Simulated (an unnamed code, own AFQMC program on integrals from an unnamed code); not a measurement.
# CHSi+ (triplet): AFQMC on the coupled-cluster ladder, aug-cc-pVTZ

How near does AFQMC come to the top of the ladder for CHSi+ (triplet)?

Program: unnamed code, Gaussian basis, and an in-house AFQMC program on its integrals; all values are calculated. Level of theory: aug-cc-pVTZ, frozen cores. These are calculated values, not measurements.

Plan: PBE (unrestricted); CCSD(T) on UHF; r2SCAN (unrestricted); PBE0 (unrestricted); CCSD(T) on UHF; B3LYP (unrestricted); CCSD(T) on UHF; wB97M-V (unrestricted); B2PLYP (unrestricted); Phaseless AFQMC, CISD trial on UHF; CCSD(T) on ROHF; Phaseless AFQMC, CISD trial on ROHF.

### 1 The system

The geometry is a PBE0/def2-TZVP stationary point (not a proven minimum) of the parent state, kept for this charge and spin.

3 atoms, charge 1, spin multiplicity 3.

Atoms are counted from 1 here; the program's logs count them from 0.

Bond lengths: Si1–C2 1.840 Å, Si1–H3 1.533 Å. Angles: C2–Si1–H3 97.9°.

### 2 PBE (unrestricted)

in.yaml

```yaml
crystal:
  periodic: [false, false, false]
  atoms:
    - {symbol: Si, position_ang: [0.000000, -0.083231, 0.527232]}
    - {symbol: C, position_ang: [0.000000, 0.076222, -1.305753]}
    - {symbol: H, position_ang: [0.000000, 1.410897, 0.868536]}
basis:
  gaussian: {orbitals: aug-cc-pVTZ}
total_charge: 1
magnetization: {spin_polarized: true, initial_magnetization: 2}
hamiltonian: {xc: {name: PBE}}
output: {orbitals: {seedname: orbitals}}
```

Started as:

```bash
dft run in.yaml --threads 1 --pin off --events-out ev --progress --plain --max-ram 5632MiB --backend cpu
```

The log of the run:

```text
Functional definition: PBE
  name "PBE"
  cite "Perdew, Burke & Ernzerhof, Phys. Rev. Lett. 77, 3865 (1996) doi:10.1103/PhysRevLett.77.3865"
  parent pbe
  parameter kappa = 0.804
  parameter beta = 0.06672455060314922
  exchange = pbe_x(kappa = kappa, mu = beta*pi^2/3)
  correlation = pbe_c(beta = beta)
595 factors; their error is unknown
mean field evaluation 1: about -8893.8302 eV, gradient 4.8e1 eV
mean field evaluation 2: about -8798.1603 eV, gradient 8.2e1 eV
mean field evaluation 4: about -8909.6349 eV, gradient 9.7e0 eV
mean field evaluation 8: about -8910.4338 eV, gradient 1.3e-1 eV
mean field evaluation 16: about -8910.4209 eV, gradient 7.5e-4 eV
mean field evaluation 32: about -8909.5636 eV, gradient 5.0e0 eV
mean field -8910.42087696 eV, -327.4519275280 hartree, gradient 1.6e-5 eV, S^2 2.016571; 2 other end points of the search recorded, 0 dependent functions left out
reference -8910.42091065 eV, -327.4519287661 hartree; 11, 9 occupied and 108, 110 virtual orbitals, 595 factors
Total energy: -8910.42091065 eV, -327.4519287661 hartree
```

Run time: 2.7 s. Hardware: 1 thread of AMD EPYC 7R13 (Zen 3), shared host; peak memory 2 GiB.

From the report: ⟨S²⟩ of the determinant 2.017 (pure triplet: 2.00).

### 3 CCSD(T) on UHF

in.yaml, as its differences from that of step 2:

```diff
@@ -10,3 +10,2 @@
 magnetization: {spin_polarized: true, initial_magnetization: 2}
-hamiltonian: {xc: {name: PBE}}
-output: {orbitals: {seedname: orbitals}}
+correlation: {method: ccsd_t, electrons: outside_noble_gas, hamiltonian_folder: ham}
```

Started as:

```bash
dft run in.yaml --threads 1 --pin off --events-out ev --progress --plain --max-ram 16896MiB --backend cuda --devices 0, --max-vram 18GiB
```

The log of the run, cut to the lines that bear on the results:

```text
Functional definition: HF
  name "HF"
  cite "Fock, Z. Phys. 61, 126 (1930) doi:10.1007/BF01340294"
  parent pbe
[...]
688 factors; integrals over basis functions are off by at most 1.1e-3 eV
[...]
mean field -8895.86565068 eV, -326.9170328283 hartree, gradient 3.0e-6 eV, S^2 2.783688; 12 other end points of the search recorded, 0 dependent functions left out
determinant -8895.86565068 eV, -326.9170328283 hartree, with singles and doubles -8900.99104572 eV, -327.1053876219 hartree
determinant -8895.45880464 eV, -326.9020815121 hartree, with singles and doubles -8901.01959389 eV, -327.1064367477 hartree
determinant -8894.68174411 eV, -326.8735250640 hartree, with singles and doubles -8899.87648644 eV, -327.0644283236 hartree
determinant -8894.63246069 eV, -326.8717139318 hartree, with singles and doubles -8900.38130589 eV, -327.0829800963 hartree
[...]
determinant -8893.65333733 eV, -326.8357318121 hartree, with singles and doubles -8899.34279809 eV, -327.0448156387 hartree
determinant -8895.86565068 eV, -326.9170328283 hartree, with singles and doubles -8901.01539434 eV, -327.1062824170 hartree
determinant -8895.45880464 eV, -326.9020815121 hartree, with singles and doubles -8901.00456403 eV, -327.1058844105 hartree
[...]
6 core orbitals not correlated: weight in the atoms' cores, before any rotation towards them, 1.000 or more for the frozen orbitals, at most 0.000 for the correlated occupied ones
reference -8895.45880464 eV, -326.9020815121 hartree; 5, 3 occupied and 108, 110 virtual orbitals, 688 factors
second order -4.17674932 eV of doubles, -0.00000000 eV of singles
cycle   1  -5.54575888 eV  change    5.1e-7 eV  update   4.4e-6
[...]
cycle   3  -5.54575216 eV  change    4.1e-6 eV  update   2.8e-6
perturbative correction -0.39211213 eV, -0.0144098549 hartree
Total energy: -8901.39666893 eV, -327.1202939999 hartree
```

Run time: 9.5 s. Hardware: 1 × NVIDIA H100 80GB HBM3 with 1 thread of AMD EPYC 7R13 (Zen 3), shared host; peak host memory 2 GiB.

From the report: ⟨S²⟩ of the determinant 2.491 (pure triplet: 2.00); correlation -5.9379 eV; T1 0.099; largest double amplitude 0.18.

This run also writes the integrals to the folder ham.

### 4 r2SCAN (unrestricted)

in.yaml, as its differences from that of step 3:

```diff
@@ -10,2 +10,2 @@
 magnetization: {spin_polarized: true, initial_magnetization: 2}
-correlation: {method: ccsd_t, electrons: outside_noble_gas, hamiltonian_folder: ham}
+hamiltonian: {xc: {name: r2SCAN}}
```

Started as:

```bash
dft run in.yaml --threads 1 --pin off --events-out ev --progress --plain --max-ram 5632MiB --backend cpu
```

The log of the run:

```text
Functional definition: r2SCAN
  name "r2SCAN"
  cite "Furness, Kaplan, Ning, Perdew & Sun, J. Phys. Chem. Lett. 11, 8208 (2020) doi:10.1021/acs.jpclett.0c02405"
  cite "Furness, Kaplan, Ning, Perdew & Sun, J. Phys. Chem. Lett. 11, 9248 (2020) doi:10.1021/acs.jpclett.0c03077"
  parent r2scan
  parameter k0 = 0.174
  parameter k1 = 0.065
  parameter a1 = 4.9479
  exchange = r2scan_x(k0 = k0, k1 = k1, a1 = a1)
  correlation = r2scan_c
595 factors; their error is unknown
mean field evaluation 1: about -8900.6752 eV, gradient 4.3e1 eV
mean field evaluation 2: about -8837.0909 eV, gradient 7.8e1 eV
mean field evaluation 4: about -8913.7637 eV, gradient 8.9e0 eV
mean field evaluation 8: about -8914.4423 eV, gradient 1.6e-1 eV
mean field evaluation 16: about -8914.4465 eV, gradient 1.2e-1 eV
mean field evaluation 32: about -8914.1766 eV, gradient 2.2e0 eV
mean field -8914.44726848 eV, -327.5998946873 hartree, gradient 1.1e-5 eV, S^2 2.203234; 3 other end points of the search recorded, 0 dependent functions left out
reference -8914.44727887 eV, -327.5998950690 hartree; 11, 9 occupied and 108, 110 virtual orbitals, 595 factors
Total energy: -8914.44727887 eV, -327.5998950690 hartree
```

Run time: 8.5 s. Hardware: 1 thread of AMD EPYC 7R13 (Zen 3), shared host; peak memory 2 GiB.

From the report: ⟨S²⟩ of the determinant 2.203 (pure triplet: 2.00).

### 5 PBE0 (unrestricted)

in.yaml, as its differences from that of step 4:

```diff
@@ -10,2 +10,3 @@
 magnetization: {spin_polarized: true, initial_magnetization: 2}
-hamiltonian: {xc: {name: r2SCAN}}
+hamiltonian: {xc: {name: PBE0}}
+output: {orbitals: {seedname: orbitals}}
```

Launched as before.

The log of the run:

```text
Functional definition: PBE0
  name "PBE0"
  cite "Adamo & Barone, J. Chem. Phys. 110, 6158 (1999) doi:10.1063/1.478522"
  cite "Perdew, Burke & Ernzerhof, Phys. Rev. Lett. 77, 3865 (1996) doi:10.1103/PhysRevLett.77.3865"
  parent pbe
  parameter a = 0.25
  parameter kappa = 0.804
  parameter beta = 0.06672455060314922
  exchange = (1 - a)*pbe_x(kappa = kappa, mu = beta*pi^2/3) + a*exact_x
  correlation = pbe_c(beta = beta)
615 factors; their error is unknown
mean field evaluation 1: about -8900.3991 eV, gradient 3.8e1 eV
mean field evaluation 2: about -8858.9751 eV, gradient 6.9e1 eV
mean field evaluation 4: about -8910.6629 eV, gradient 5.7e0 eV
mean field evaluation 8: about -8910.9386 eV, gradient 1.2e-1 eV
mean field evaluation 16: about -8910.9794 eV, gradient 3.9e-2 eV
mean field evaluation 32: about -8910.9353 eV, gradient 5.3e-1 eV
mean field -8910.98827658 eV, -327.4727790797 hartree, gradient 1.3e-5 eV, S^2 2.151038; 3 other end points of the search recorded, 0 dependent functions left out
reference -8910.98830022 eV, -327.4727799482 hartree; 11, 9 occupied and 108, 110 virtual orbitals, 615 factors
Total energy: -8910.98830022 eV, -327.4727799482 hartree
```

Wall time 6 s (1 thread of AMD EPYC 7R13 (Zen 3), shared host); peak memory 2 GiB.

From the report: ⟨S²⟩ of the determinant 2.151 (pure triplet: 2.00).

### 6 CCSD(T) on UHF

in.yaml, as its differences from that of step 5:

```diff
@@ -7,6 +7,5 @@
 basis:
-  gaussian: {orbitals: aug-cc-pVTZ}
+  gaussian: {orbitals: "def2-TZVPPD.json"}
 total_charge: 1
 magnetization: {spin_polarized: true, initial_magnetization: 2}
-hamiltonian: {xc: {name: PBE0}}
-output: {orbitals: {seedname: orbitals}}
+correlation: {method: ccsd_t, electrons: outside_noble_gas}
```

Started as:

```bash
dft run in.yaml --threads 1 --pin off --events-out ev --progress --plain --max-ram 16896MiB --backend cuda --devices 0, --max-vram 18GiB
```

The log of the run, cut to the lines that bear on the results:

```text
Functional definition: HF
  name "HF"
  cite "Fock, Z. Phys. 61, 126 (1930) doi:10.1007/BF01340294"
  parent pbe
[...]
597 factors; integrals over basis functions are off by at most 1.0e-3 eV
[...]
mean field -8895.79324629 eV, -326.9143720159 hartree, gradient 2.4e-6 eV, S^2 2.787136; 12 other end points of the search recorded, 0 dependent functions left out
determinant -8895.79324629 eV, -326.9143720159 hartree, with singles and doubles -8900.85265231 eV, -327.1003017578 hartree
determinant -8895.37506027 eV, -326.8990039632 hartree, with singles and doubles -8900.87051693 eV, -327.1009582703 hartree
determinant -8894.60621908 eV, -326.8707495704 hartree, with singles and doubles -8899.72929264 eV, -327.0590190514 hartree
determinant -8894.55010887 eV, -326.8686875583 hartree, with singles and doubles -8900.23523557 eV, -327.0776121109 hartree
[...]
determinant -8893.96594895 eV, -326.8472200775 hartree, with singles and doubles -8899.35881674 eV, -327.0454043130 hartree
determinant -8893.57219204 eV, -326.8327497779 hartree, with singles and doubles -8899.19578051 eV, -327.0394128423 hartree
determinant -8895.79324629 eV, -326.9143720159 hartree, with singles and doubles -8900.88514697 eV, -327.1014959144 hartree
determinant -8895.37506027 eV, -326.8990039632 hartree, with singles and doubles -8900.86864137 eV, -327.1008893447 hartree
6 core orbitals not correlated: weight in the atoms' cores, before any rotation towards them, 1.000 or more for the frozen orbitals, at most 0.000 for the correlated occupied ones
reference -8895.37506027 eV, -326.8990039632 hartree; 5, 3 occupied and 91, 93 virtual orbitals, 597 factors
second order -4.11244052 eV of doubles, -0.00000000 eV of singles
cycle   1  -5.49358166 eV  change   -5.6e-7 eV  update   6.3e-6
perturbative correction -0.38770577 eV, -0.0142479242 hartree
Total energy: -8901.25634770 eV, -327.1151372895 hartree
```

Wall time 8 s (1 × NVIDIA H100 80GB HBM3 with 1 thread of AMD EPYC 7R13 (Zen 3), shared host); peak host memory 2 GiB.

From the report: ⟨S²⟩ of the determinant 2.496 (pure triplet: 2.00); correlation -5.8813 eV; T1 0.100; largest double amplitude 0.18.

### 7 B3LYP (unrestricted)

in.yaml, as its differences from that of step 6:

```diff
@@ -7,5 +7,5 @@
 basis:
-  gaussian: {orbitals: "def2-TZVPPD.json"}
+  gaussian: {orbitals: aug-cc-pVTZ}
 total_charge: 1
 magnetization: {spin_polarized: true, initial_magnetization: 2}
-correlation: {method: ccsd_t, electrons: outside_noble_gas}
+hamiltonian: {xc: {name: B3LYP}}
```

Started as:

```bash
dft run in.yaml --threads 1 --pin off --events-out ev --progress --plain --max-ram 5632MiB --backend cpu
```

The log of the run, cut to the lines that bear on the results:

```text
Functional definition: B3LYP
  name "B3LYP"
  cite "Stephens, Devlin, Chabalowski & Frisch, J. Phys. Chem. 98, 11623 (1994) doi:10.1021/j100096a001"
  cite "Becke, Phys. Rev. A 38, 3098 (1988) doi:10.1103/PhysRevA.38.3098"
  cite "Lee, Yang & Parr, Phys. Rev. B 37, 785 (1988) doi:10.1103/PhysRevB.37.785"
  cite "Vosko, Wilk & Nusair, Can. J. Phys. 58, 1200 (1980) doi:10.1139/p80-159"
[...]
607 factors; their error is unknown
[...]
mean field -8916.34214168 eV, -327.6695299931 hartree, gradient 1.8e-5 eV, S^2 2.009338; 4 other end points of the search recorded, 0 dependent functions left out
reference -8916.34233834 eV, -327.6695372203 hartree; 11, 9 occupied and 108, 110 virtual orbitals, 607 factors
Total energy: -8916.34233834 eV, -327.6695372203 hartree
```

It took 6 s on 1 thread of AMD EPYC 7R13 (Zen 3), shared host; peak memory 2 GiB.

From the report: ⟨S²⟩ of the determinant 2.009 (pure triplet: 2.00).

### 8 CCSD(T) on UHF

in.yaml, as its differences from that of step 7:

```diff
@@ -7,5 +7,5 @@
 basis:
-  gaussian: {orbitals: aug-cc-pVTZ}
+  gaussian: {orbitals: "def2-QZVPPD.json"}
 total_charge: 1
 magnetization: {spin_polarized: true, initial_magnetization: 2}
-hamiltonian: {xc: {name: B3LYP}}
+correlation: {method: ccsd_t, electrons: outside_noble_gas}
```

Started as:

```bash
dft run in.yaml --threads 1 --pin off --events-out ev --progress --plain --max-ram 16896MiB --backend cuda --devices 0, --max-vram 18GiB
```

The log of the run, cut to the lines that bear on the results:

```text
Functional definition: HF
  name "HF"
  cite "Fock, Z. Phys. 61, 126 (1930) doi:10.1007/BF01340294"
  parent pbe
[...]
1015 factors; integrals over basis functions are off by at most 9.9e-4 eV
[...]
mean field -8896.05399234 eV, -326.9239542565 hartree, gradient 3.5e-6 eV, S^2 2.787445; 12 other end points of the search recorded, 0 dependent functions left out
determinant -8896.05399234 eV, -326.9239542565 hartree, with singles and doubles -8901.40188610 eV, -327.1204857273 hartree
determinant -8895.64158977 eV, -326.9087987418 hartree, with singles and doubles -8901.44777899 eV, -327.1221722599 hartree
determinant -8894.87074461 eV, -326.8804707045 hartree, with singles and doubles -8900.31241187 eV, -327.0804482880 hartree
determinant -8894.81251598 eV, -326.8783308419 hartree, with singles and doubles -8900.83765341 eV, -327.0997505583 hartree
[...]
determinant -8893.83989626 eV, -326.8425877262 hartree, with singles and doubles -8899.78144424 eV, -327.0609355875 hartree
determinant -8896.05399234 eV, -326.9239542565 hartree, with singles and doubles -8901.37315260 eV, -327.1194297907 hartree
determinant -8895.64158977 eV, -326.9087987418 hartree, with singles and doubles -8901.36466499 eV, -327.1191178768 hartree
6 core orbitals not correlated: weight in the atoms' cores, before any rotation towards them, 1.000 or more for the frozen orbitals, at most 0.000 for the correlated occupied ones
reference -8895.64158977 eV, -326.9087987418 hartree; 5, 3 occupied and 161, 163 virtual orbitals, 1015 factors
second order -4.41887660 eV of doubles, -0.00000000 eV of singles
cycle   1  -5.72307477 eV  change    4.5e-7 eV  update   5.3e-6
[...]
cycle   4  -5.72305945 eV  change    6.4e-6 eV  update   2.2e-6
perturbative correction -0.40992969 eV, -0.0150646383 hartree
Total energy: -8901.77457891 eV, -327.1341819355 hartree
```

It took 12 s on 1 × NVIDIA H100 80GB HBM3 with 1 thread of AMD EPYC 7R13 (Zen 3), shared host; peak host memory 2 GiB.

From the report: ⟨S²⟩ of the determinant 2.499 (pure triplet: 2.00); correlation -6.1330 eV; T1 0.098; largest double amplitude 0.18.

### 9 wB97M-V (unrestricted)

in.yaml, as its differences from that of step 8:

```diff
@@ -7,5 +7,6 @@
 basis:
-  gaussian: {orbitals: "def2-QZVPPD.json"}
+  gaussian: {orbitals: aug-cc-pVTZ}
 total_charge: 1
 magnetization: {spin_polarized: true, initial_magnetization: 2}
-correlation: {method: ccsd_t, electrons: outside_noble_gas}
+hamiltonian: {xc: {name: wB97M-V}}
+output: {orbitals: {seedname: orbitals}}
```

Started as:

```bash
dft run in.yaml --threads 1 --pin off --events-out ev --progress --plain --max-ram 5632MiB --backend cpu
```

The log of the run, cut to the lines that bear on the results:

```text
Functional definition: wB97M-V
  name "wB97M-V"
  cite "Mardirossian & Head-Gordon, J. Chem. Phys. 144, 214110 (2016) doi:10.1063/1.4952647"
  cite "Becke, J. Chem. Phys. 107, 8554 (1997) doi:10.1063/1.475007"
  cite "Vydrov & Van Voorhis, J. Chem. Phys. 133, 244103 (2010) doi:10.1063/1.3521275"
  # Of w^i u^j: cxij and so on, Table III.
[...]
  gx(w, u) = 1 - cx + cx01*u + cx10*w
  gss(w, u) = css00 + css04*u^4 + css10*w + css20*w^2 + css43*w^4*u^3
  gos(w, u) = cos00 + cos10*w + (cos20 + cos21*u)*w^2 + (cos60 + cos61*u)*w^6
[...]
      + integral(e_c_pw_mod_opposite_spin*gos(b97_w_opposite, b97_u_opposite)) + vv10(b, c)
598 factors; their error is unknown
207 factors; integrals over basis functions are off by at most 5.2e-5 eV
[...]
mean field -8914.74733241 eV, -327.6109218332 hartree, gradient 1.1e-5 eV, S^2 2.105994; 2 other end points of the search recorded, 0 dependent functions left out
reference -8914.74736997 eV, -327.6109232137 hartree; 11, 9 occupied and 108, 110 virtual orbitals, 598 factors
Total energy: -8914.74736997 eV, -327.6109232137 hartree
```

It took 18 s on 1 thread of AMD EPYC 7R13 (Zen 3), shared host; peak memory 2 GiB.

From the report: ⟨S²⟩ of the determinant 2.106 (pure triplet: 2.00).

### 10 B2PLYP (unrestricted)

in.yaml, as its differences from that of step 9:

```diff
@@ -10,3 +10,3 @@
 magnetization: {spin_polarized: true, initial_magnetization: 2}
-hamiltonian: {xc: {name: wB97M-V}}
-output: {orbitals: {seedname: orbitals}}
+hamiltonian: {xc: {name: B2PLYP}}
+correlation: {electrons: outside_noble_gas}
```

Same command.

The log of the run, cut to the lines that bear on the results:

```text
Functional definition: B2PLYP
  name "B2PLYP"
  cite "Grimme, J. Chem. Phys. 124, 034108 (2006) doi:10.1063/1.2148954"
  cite "Becke, Phys. Rev. A 38, 3098 (1988) doi:10.1103/PhysRevA.38.3098"
  cite "Lee, Yang & Parr, Phys. Rev. B 37, 785 (1988) doi:10.1103/PhysRevB.37.785"
[...]
688 factors; integrals over basis functions are off by at most 1.1e-3 eV
[...]
mean field -8909.86029884 eV, -327.4313266622 hartree, gradient 1.1e-6 eV, S^2 2.402370; 11 other end points of the search recorded, 0 dependent functions left out
6 core orbitals not correlated: weight in the atoms' cores, before any rotation towards them, 1.000 or more for the frozen orbitals, at most 0.000 for the correlated occupied ones
reference -8909.86041972 eV, -327.4313311043 hartree; 5, 3 occupied and 108, 110 virtual orbitals, 688 factors
second order -5.91121247 eV of doubles, -0.00000000 eV of singles
Total energy: -8911.45644708 eV, -327.4899840282 hartree
```

Run time: 12 s. Hardware: 1 thread of AMD EPYC 7R13 (Zen 3), shared host; peak memory 2 GiB.

From the report: ⟨S²⟩ of the determinant 2.402 (pure triplet: 2.00).

### 11 Phaseless AFQMC, CISD trial on UHF

It reads the integrals that the CCSD(T) run on this determinant wrote.

Started as:

```bash
afqmc ham --method phaseless --trial cisd --walkers 200 --populations 10 --least-time 60 --time-step 0.005 --steps-per-block 50 --equilibration-blocks 28 --max-blocks 4000 --target-error 0.00017 --factor-cut 1e-05 --start spin_pure --seed 3975 --release-times 0.24,0.51,0.99,1.62,2.4 --release-step 0.03 --release-every 3 --taylor-order 6
```

The log of the run:

```text
orbitals 113  electrons 5 3  factors 685 of 688
reference energy -326.90208151 Eh
CCSD correlation -0.20380275 Eh in 22 cycles, weight of the determinant in the CISD state 0.7148
energy of the start -327.083323 Eh
 block  time / (1/Eh)  mean weight  energy / Eh
     1     0.250  1.0009  -327.094098
     2     0.500  0.9982  -327.099761
     3     0.750  1.0002  -327.105798
     4     1.000  0.9994  -327.108570
     5     1.250  1.0011  -327.113291
     6     1.500  1.0008  -327.116601
     7     1.750  0.9998  -327.116378
     8     2.000  0.9993  -327.116551
     9     2.250  1.0002  -327.117889
    10     2.500  1.0002  -327.118702
    14     3.500  1.0008  -327.122906
    27     6.750  1.0011  -327.126462
    40    10.000  0.9984  -327.119260
    53    13.250  0.9997  -327.118379
    66    16.500  1.0001  -327.121913
    79    19.750  1.0006  -327.120574
    92    23.000  0.9998  -327.124289
   105    26.250  1.0012  -327.123190
   118    29.500  1.0016  -327.120505
   131    32.750  0.9998  -327.124138
   144    36.000  1.0008  -327.140104
   157    39.250  0.9994  -327.122379
   170    42.500  1.0017  -327.122369
   183    45.750  0.9981  -327.119823
   196    49.000  1.0022  -327.119375
   209    52.250  1.0001  -327.118811
   222    55.500  0.9992  -327.123822
   235    58.750  1.0014  -327.124795
   248    62.000  0.9998  -327.122344
   261    65.250  1.0004  -327.116075
   274    68.500  1.0018  -327.123398
   287    71.750  0.9990  -327.127369
   300    75.000  1.0011  -327.120336
   313    78.250  0.9990  -327.118242
   326    81.500  1.0016  -327.124352
   339    84.750  0.9997  -327.120362
   352    88.000  1.0001  -327.127214
   365    91.250  0.9999  -327.125108
   378    94.500  1.0009  -327.131739
   391    97.750  0.9997  -327.120191
   404   101.000  1.0004  -327.123998
   417   104.250  0.9986  -327.123430
   430   107.500  1.0003  -327.128578
   443   110.750  1.0005  -327.124397
   456   114.000  0.9981  -327.119399
   469   117.250  0.9999  -327.117750
   482   120.500  0.9993  -327.120696
   495   123.750  1.0005  -327.125668
   508   127.000  1.0005  -327.121471
   521   130.250  1.0002  -327.120799
   534   133.500  1.0008  -327.123614
   547   136.750  0.9987  -327.121181
error from the spread of 10 populations
released: time / (1/Eh)  energy / Eh  error  mean overlap
  0.24  -327.122971  0.000376  0.9983
  0.51  -327.123603  0.000429  0.9965
  0.99  -327.124337  0.000431  0.9981
  1.62  -327.124420  0.000305  0.9996
  2.40  -327.124644  0.000405  0.9940
energy -327.122115 +/- 0.000321 Eh
```

Energy -8901.4462 ± 0.0087 eV. Caveats: constraint bias not in the error; error above the target.

[end of part 1 of 2]
